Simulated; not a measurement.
# C2H4Si (SMILES CC#[SiH]): single points off equilibrium

A test off equilibrium: a structure displaced at random from a GFN2-xTB minimum is computed at several levels, and each is set against CCSD(T).

Program: an electronic-structure code, Gaussian basis. Level of theory: single points in def2-TZVPP. These are calculated values, not measurements.

Cores are frozen in the correlated methods. B3LYP uses VWN-RPA correlation.

**1. The starting structure**

SMILES `CC#[SiH]`, 7 atoms, charge 0, spin multiplicity 1.

Atoms are counted from 1 here; the program's logs count them from 0.

Bond lengths: C1–C2 1.497 Å, C1–H4 1.104 Å, C1–H5 1.071 Å, C1–H6 1.089 Å, C2–Si3 1.692 Å, Si3–H7 1.466 Å. Angles: C2–C1–H4 109.2°, C2–C1–H5 113.1°, C2–C1–H6 114.0°, H4–C1–H5 105.5°, H4–C1–H6 107.9°, H5–C1–H6 106.6°, C1–C2–Si3 134.3°, C2–Si3–H7 165.7°.

Geometry (Å):

```
C    -0.74940    0.72120   -0.28740
C    -0.07470   -0.61530   -0.27100
Si    1.28670   -1.24310    0.51420
H    -1.60790    0.68640   -0.98040
H    -0.11880    1.50680   -0.65140
H    -1.11750    1.04330    0.68510
H     2.37750   -2.08750    1.00970
```

**2. CCSD(T)/def2-TZVPP**

Contents of run/in.yaml:

```yaml
crystal:
  periodic: [false, false, false]
  atoms:
    - {symbol: C, position_ang: [-0.749400, 0.721200, -0.287400]}
    - {symbol: C, position_ang: [-0.074700, -0.615300, -0.271000]}
    - {symbol: Si, position_ang: [1.286700, -1.243100, 0.514200]}
    - {symbol: H, position_ang: [-1.607900, 0.686400, -0.980400]}
    - {symbol: H, position_ang: [-0.118800, 1.506800, -0.651400]}
    - {symbol: H, position_ang: [-1.117500, 1.043300, 0.685100]}
    - {symbol: H, position_ang: [2.377500, -2.087500, 1.009700]}
basis:
  gaussian: {orbitals: def2-TZVPP}
correlation: {method: ccsd_t}
output: {forces: true}
```

The command line of these runs was not kept.

The log of the run:

```text
Functional definition: HF
  name "HF"
  cite "Fock, Z. Phys. 61, 126 (1930) doi:10.1007/BF01340294"
  parent pbe
  exchange = exact_x
  correlation = 0
932 factors; integrals over basis functions are off by at most 9.8e-4 eV
mean field evaluation 1: about -9977.1654 eV, gradient 4.0e1 eV
mean field evaluation 2: about -9977.1701 eV, gradient 4.0e1 eV
mean field evaluation 4: about -9982.0794 eV, gradient 5.2e0 eV
mean field evaluation 8: about -9982.2089 eV, gradient 4.4e-1 eV
mean field evaluation 16: about -9977.1677 eV, gradient 4.0e1 eV
mean field evaluation 32: about -9976.9357 eV, gradient 6.5e-2 eV
mean field -9982.21076620 eV, -366.8394794722 hartree, gradient 1.5e-6 eV, S^2 0.000000; 0 other end points of the search recorded, 0 dependent functions left out; unrestricted orbitals would lower it
7 core orbitals not correlated: weight in the atoms' cores, before any rotation towards them, 1.000 or more for the frozen orbitals, at most 0.000 for the correlated occupied ones
reference -9982.21076620 eV, -366.8394794722 hartree; 8, 8 occupied and 145, 145 virtual orbitals, 932 factors
second order -12.90294844 eV of doubles, -0.00000000 eV of singles
cycle   1  -12.75390644 eV  change    1.5e-1 eV  update   1.4e-1
cycle   2  -13.27710453 eV  change   -5.2e-1 eV  update   5.3e-2
cycle   3  -13.45190603 eV  change   -1.7e-1 eV  update   2.5e-2
cycle   4  -13.45298827 eV  change   -1.1e-3 eV  update   8.8e-3
cycle   5  -13.45983617 eV  change   -6.8e-3 eV  update   4.6e-3
cycle   6  -13.46048526 eV  change   -6.5e-4 eV  update   1.6e-3
cycle   7  -13.46083676 eV  change   -3.5e-4 eV  update   6.6e-4
cycle   8  -13.46128361 eV  change   -4.5e-4 eV  update   2.9e-4
cycle   9  -13.46116793 eV  change    1.2e-4 eV  update   1.3e-4
cycle  10  -13.46102537 eV  change    1.4e-4 eV  update   5.0e-5
cycle  11  -13.46103419 eV  change   -8.8e-6 eV  update   1.8e-5
cycle  12  -13.46102107 eV  change    1.3e-5 eV  update   6.1e-6
cycle  13  -13.46102819 eV  change   -7.1e-6 eV  update   2.0e-6
cycle  14  -13.46102753 eV  change    6.5e-7 eV  update   6.8e-7
perturbative correction -0.82593131 eV, -0.0303524158 hartree
the calculation of the forces begins
Total energy: -9996.49772504 eV, -367.3645155257 hartree
Atom 0 at    -0.749400     0.721200    -0.287400 Å, force    -1.160053    -0.421422    -0.641311 eV/Å
Atom 1 at    -0.074700    -0.615300    -0.271000 Å, force     1.546888    -0.316414     1.074232 eV/Å
Atom 2 at     1.286700    -1.243100     0.514200 Å, force    -0.924604     1.271502    -0.217104 eV/Å
Atom 3 at    -1.607900     0.686400    -0.980400 Å, force     0.109013     0.004246     0.265120 eV/Å
Atom 4 at    -0.118800     1.506800    -0.651400 Å, force     0.617226     0.371145    -0.275631 eV/Å
Atom 5 at    -1.117500     1.043300     0.685100 Å, force    -0.063441    -0.228135     0.137120 eV/Å
Atom 6 at     2.377500    -2.087500     1.009700 Å, force    -0.125030    -0.680922    -0.342425 eV/Å
Dipole moment:     0.219911     0.015685     0.163352 e Å
```

Run time: 49 s. Hardware: 4 threads, shared host; peak memory 2.2 GiB.

**3. PBE0-D4/def2-TZVPP**

Edit run/in.yaml of step 2 so:

```diff
@@ -12,3 +12,3 @@
   gaussian: {orbitals: def2-TZVPP}
-correlation: {method: ccsd_t}
-output: {forces: true}
+hamiltonian: {xc: pbe0, dispersion: d4}
+output: {forces: true, orbitals: {seedname: orbitals}}
```

The log of the run:

```text
Functional definition: PBE0
  name "PBE0"
  cite "Adamo & Barone, J. Chem. Phys. 110, 6158 (1999) doi:10.1063/1.478522"
  cite "Perdew, Burke & Ernzerhof, Phys. Rev. Lett. 77, 3865 (1996) doi:10.1103/PhysRevLett.77.3865"
[... 1 set-up line as earlier in the session ...]
  parameter a = 0.25
  parameter kappa = 0.804
  parameter beta = 0.06672455060314922
  exchange = (1 - a)*pbe_x(kappa = kappa, mu = beta*pi^2/3) + a*exact_x
  correlation = pbe_c(beta = beta)
887 factors; their error is unknown
mean field evaluation 1: about -9990.5989 eV, gradient 7.6e1 eV
mean field evaluation 2: about -9891.0846 eV, gradient 1.7e2 eV
mean field evaluation 4: about -10006.5089 eV, gradient 1.4e1 eV
mean field evaluation 8: about -10007.0797 eV, gradient 2.3e-2 eV
mean field evaluation 16: about -10007.0913 eV, gradient 6.4e-5 eV
mean field -10007.09126536 eV, -367.7538209519 hartree, gradient 2.2e-5 eV, S^2 0.000000; 0 other end points of the search recorded, 0 dependent functions left out
the calculation of the forces begins
reference -10007.09129449 eV, -367.7538220222 hartree; 15, 15 occupied and 145, 145 virtual orbitals, 887 factors
Total energy: -10007.18746398 eV, -367.7573561861 hartree
Atom 0 at    -0.749400     0.721200    -0.287400 Å, force    -0.918590    -1.001349    -0.658735 eV/Å
Atom 1 at    -0.074700    -0.615300    -0.271000 Å, force     2.125230    -0.058365     1.595975 eV/Å
Atom 2 at     1.286700    -1.243100     0.514200 Å, force    -1.765717     1.525209    -0.754776 eV/Å
Atom 3 at    -1.607900     0.686400    -0.980400 Å, force     0.084975     0.026667     0.250308 eV/Å
Atom 4 at    -0.118800     1.506800    -0.651400 Å, force     0.616440     0.394762    -0.290418 eV/Å
Atom 5 at    -1.117500     1.043300     0.685100 Å, force    -0.081012    -0.210780     0.148498 eV/Å
Atom 6 at     2.377500    -2.087500     1.009700 Å, force    -0.061326    -0.676144    -0.290851 eV/Å
Dipole moment:     0.259768     0.029063     0.197803 e Å
```

Run time: 1.4 s. Hardware: 4 threads, shared host; peak memory 0.26 GiB.

**4. wB97M-V/def2-TZVPP**

Edit run/in.yaml of step 3 so:

```diff
@@ -12,3 +12,3 @@
   gaussian: {orbitals: def2-TZVPP}
-hamiltonian: {xc: pbe0, dispersion: d4}
-output: {forces: true, orbitals: {seedname: orbitals}}
+hamiltonian: {xc: {name: wB97M-V}}
+output: {forces: true}
```

The log in run was not kept; the run's report gives a total energy of -10011.324912 eV.

Wall time 4.3 s (4 threads, shared host); peak memory 0.35 GiB.

**5. r2SCAN-D4/def2-TZVPP**

Edit run/in.yaml of step 4 so:

```diff
@@ -12,3 +12,3 @@
   gaussian: {orbitals: def2-TZVPP}
-hamiltonian: {xc: {name: wB97M-V}}
+hamiltonian: {xc: r2scan, dispersion: d4}
 output: {forces: true}
```

The log in run was not kept; the run's report gives a total energy of -10011.176523 eV.

Run time: 2.2 s. Hardware: 4 threads, shared host; peak memory 0.17 GiB.

**6. PBE-D4/def2-TZVPP**

Edit run/in.yaml of step 5 so:

```diff
@@ -12,3 +12,3 @@
   gaussian: {orbitals: def2-TZVPP}
-hamiltonian: {xc: r2scan, dispersion: d4}
+hamiltonian: {xc: pbe, dispersion: d4}
 output: {forces: true}
```

The log in run was not kept; the run's report gives a total energy of -10006.529297 eV.

Run time: 1.2 s. Hardware: 4 threads, shared host; peak memory 0.15 GiB.

**7. B3LYP-D4/def2-TZVPP**

Edit run/in.yaml of step 6 so:

```diff
@@ -12,3 +12,3 @@
   gaussian: {orbitals: def2-TZVPP}
-hamiltonian: {xc: pbe, dispersion: d4}
+hamiltonian: {xc: {name: B3LYP}, dispersion: d4}
 output: {forces: true}
```

The log of the run:

```text
Functional definition: B3LYP
  name "B3LYP"
  cite "Stephens, Devlin, Chabalowski & Frisch, J. Phys. Chem. 98, 11623 (1994) doi:10.1021/j100096a001"
  cite "Becke, Phys. Rev. A 38, 3098 (1988) doi:10.1103/PhysRevA.38.3098"
  cite "Lee, Yang & Parr, Phys. Rev. B 37, 785 (1988) doi:10.1103/PhysRevB.37.785"
  cite "Vosko, Wilk & Nusair, Can. J. Phys. 58, 1200 (1980) doi:10.1139/p80-159"
  parameter a0 = 0.2
  parameter ax = 0.72
  parameter ac = 0.81
  exchange = (1 - a0 - ax)*slater_x + ax*b88_x + a0*exact_x
  correlation = (1 - ac)*vwn_rpa_c + ac*lyp_c
887 factors; their error is unknown
mean field evaluation 1: about -9994.3595 eV, gradient 8.4e1 eV
mean field evaluation 2: about -9870.1484 eV, gradient 1.8e2 eV
mean field evaluation 4: about -10013.0813 eV, gradient 1.6e1 eV
mean field evaluation 8: about -10013.9320 eV, gradient 7.0e-2 eV
mean field evaluation 16: about -10013.9343 eV, gradient 2.3e-5 eV
mean field -10013.93426202 eV, -368.0052964408 hartree, gradient 2.3e-5 eV, S^2 0.000000; 0 other end points of the search recorded, 0 dependent functions left out
the calculation of the forces begins
reference -10013.93451190 eV, -368.0053056239 hartree; 15, 15 occupied and 145, 145 virtual orbitals, 887 factors
Total energy: -10014.12144263 eV, -368.0121752015 hartree
Atom 0 at    -0.749400     0.721200    -0.287400 Å, force    -0.963199    -0.825345    -0.650350 eV/Å
Atom 1 at    -0.074700    -0.615300    -0.271000 Å, force     2.071704    -0.213054     1.501258 eV/Å
Atom 2 at     1.286700    -1.243100     0.514200 Å, force    -1.565375     1.478226    -0.621990 eV/Å
Atom 3 at    -1.607900     0.686400    -0.980400 Å, force     0.096965     0.031535     0.264158 eV/Å
Atom 4 at    -0.118800     1.506800    -0.651400 Å, force     0.579643     0.380327    -0.274080 eV/Å
Atom 5 at    -1.117500     1.043300     0.685100 Å, force    -0.080693    -0.202257     0.120148 eV/Å
Atom 6 at     2.377500    -2.087500     1.009700 Å, force    -0.139046    -0.649431    -0.339144 eV/Å
Dipole moment:     0.255325     0.028294     0.194216 e Å
```

It took 1.3 s on 4 threads, shared host; peak memory 0.26 GiB.

**8. CAM-B3LYP-D4/def2-TZVPP**

Edit run/in.yaml of step 7 so:

```diff
@@ -12,3 +12,3 @@
   gaussian: {orbitals: def2-TZVPP}
-hamiltonian: {xc: {name: B3LYP}, dispersion: d4}
+hamiltonian: {xc: {name: CAM-B3LYP}, dispersion: d4}
 output: {forces: true}
```

The log of the run:

```text
Functional definition: CAM-B3LYP
  name "CAM-B3LYP"
  cite "Yanai, Tew & Handy, Chem. Phys. Lett. 393, 51 (2004) doi:10.1016/j.cplett.2004.06.011"
  cite "Iikura, Tsuneda, Yanai & Hirao, J. Chem. Phys. 115, 3540 (2001) doi:10.1063/1.1383587"
[... 3 set-up lines as earlier in the session ...]
  parameter alpha = 0.19
  parameter beta = 0.46
  parameter omega = 0.33/bohr
[... 1 set-up line as earlier in the session ...]
  # Exact exchange under (alpha + beta erf(omega r))/r, Becke's under what is left of 1/r.
  exchange = (1 - alpha - beta)*b88_x + beta*b88_x_sr(omega) + alpha*exact_x + beta*exact_x_lr(omega)
  correlation = (1 - ac)*vwn5_c + ac*lyp_c
887 factors; their error is unknown
225 factors; integrals over basis functions are off by at most 2.3e-5 eV
mean field evaluation 1: about -9998.7736 eV, gradient 6.9e1 eV
mean field evaluation 2: about -9949.6941 eV, gradient 1.3e2 eV
mean field evaluation 4: about -10011.6269 eV, gradient 9.0e0 eV
mean field evaluation 8: about -10011.8131 eV, gradient 2.7e-1 eV
mean field evaluation 16: about -10011.8134 eV, gradient 7.8e-4 eV
mean field -10011.81342000 eV, -367.9273569342 hartree, gradient 5.3e-5 eV, S^2 0.000000; 0 other end points of the search recorded, 0 dependent functions left out
the calculation of the forces begins
reference -10011.81354220 eV, -367.9273614250 hartree; 15, 15 occupied and 145, 145 virtual orbitals, 887 factors
Total energy: -10011.91086477 eV, -367.9309379636 hartree
Atom 0 at    -0.749400     0.721200    -0.287400 Å, force    -1.033586    -0.844076    -0.707811 eV/Å
Atom 1 at    -0.074700    -0.615300    -0.271000 Å, force     2.623795    -0.298031     1.882362 eV/Å
Atom 2 at     1.286700    -1.243100     0.514200 Å, force    -2.049440     1.566587    -0.952001 eV/Å
Atom 3 at    -1.607900     0.686400    -0.980400 Å, force     0.144104     0.042614     0.306270 eV/Å
Atom 4 at    -0.118800     1.506800    -0.651400 Å, force     0.561326     0.330291    -0.255665 eV/Å
Atom 5 at    -1.117500     1.043300     0.685100 Å, force    -0.052947    -0.232819     0.074255 eV/Å
Atom 6 at     2.377500    -2.087500     1.009700 Å, force    -0.193252    -0.564564    -0.347411 eV/Å
Dipole moment:     0.299270     0.011733     0.221033 e Å
```

Wall time 1.7 s (4 threads, shared host); peak memory 0.3 GiB.

**9. Comparison**

```
      method  RMS force component (eV/Å)  RMS error against CCSD(T) (eV/Å)  angle to CCSD(T) forces (°)  dipole (D)
     CCSD(T)                       0.671                         reference                    reference        1.32
     PBE0-D4                       0.891                             0.319                         17.2        1.57
     wB97M-V                       0.993                             0.410                         17.8        1.81
   r2SCAN-D4                       0.808                             0.233                         14.7        1.41
      PBE-D4                       0.755                             0.241                         18.2        1.33
    B3LYP-D4                       0.842                             0.248                         13.7        1.55
CAM-B3LYP-D4                       1.012                             0.433                         18.6        1.79
```

Energy less the free neutral atoms in their ground states at the same level (atoms from separate runs):

Differences are taken before rounding.

```
      method                    rung  energy less atoms (kJ/mol)  from CCSD(T) (kJ/mol)
      PBE-D4                     GGA                     -2415.1                 -116.5
   r2SCAN-D4                meta-GGA                     -2355.4                  -56.8
     PBE0-D4                  hybrid                     -2344.5                  -45.9
    B3LYP-D4                  hybrid                     -2343.3                  -44.6
CAM-B3LYP-D4  range-separated hybrid                     -2322.9                  -24.3
     wB97M-V  range-separated hybrid                     -2330.6                  -32.0
Hartree-Fock            wavefunction                     -1587.0                 +711.7
         MP2            wavefunction                     -2337.6                  -39.0
        CCSD            wavefunction                     -2236.2                  +62.5
     CCSD(T)            wavefunction                     -2298.7                      0
```

What each level took, beside its miss in the forces (shared host):

| method | time | RMS force error (eV/Å) |
| --- | --- | --- |
| CCSD(T) | 49 s | 0 |
| PBE0-D4 | 1.4 s | 0.319 |
| wB97M-V | 4.3 s | 0.410 |
| r2SCAN-D4 | 2.2 s | 0.233 |
| PBE-D4 | 1.2 s | 0.241 |
| B3LYP-D4 | 1.3 s | 0.248 |
| CAM-B3LYP-D4 | 1.7 s | 0.433 |

**10. Summary of results**

```
                                  quantity                                                                                                 value
energy less free atoms, CCSD(T)/def2-TZVPP                                                                                        -2298.7 kJ/mol
                       RMS force component                                                                  0.671 to 1.012 eV/Å over the methods
                           RMS force error  PBE0-D4 0.319, wB97M-V 0.410, r2SCAN-D4 0.233, PBE-D4 0.241, B3LYP-D4 0.248, CAM-B3LYP-D4 0.433 eV/Å
                    HOMO and LUMO, PBE0-D4                                                                                    -6.12 and -1.83 eV
                             T1 diagnostic                                                                                                 0.022
```

Against CCSD(T) the functionals' energies less atoms differ by -116.5 to -24.3 kJ/mol, PBE-D4 by -116.5 kJ/mol. CCSD(T) in triple zeta still lacks some correlation energy of the bonds, so part of these gaps is its own basis error and they don't rank the functionals. On forces the order runs from r2SCAN-D4 to CAM-B3LYP-D4. Frozen-core CCSD(T) forces in triple zeta carry basis errors of their own, and this is one geometry, so small gaps rank nothing. The restricted Hartree–Fock reference is unstable towards an unrestricted one at one or more of these structures.
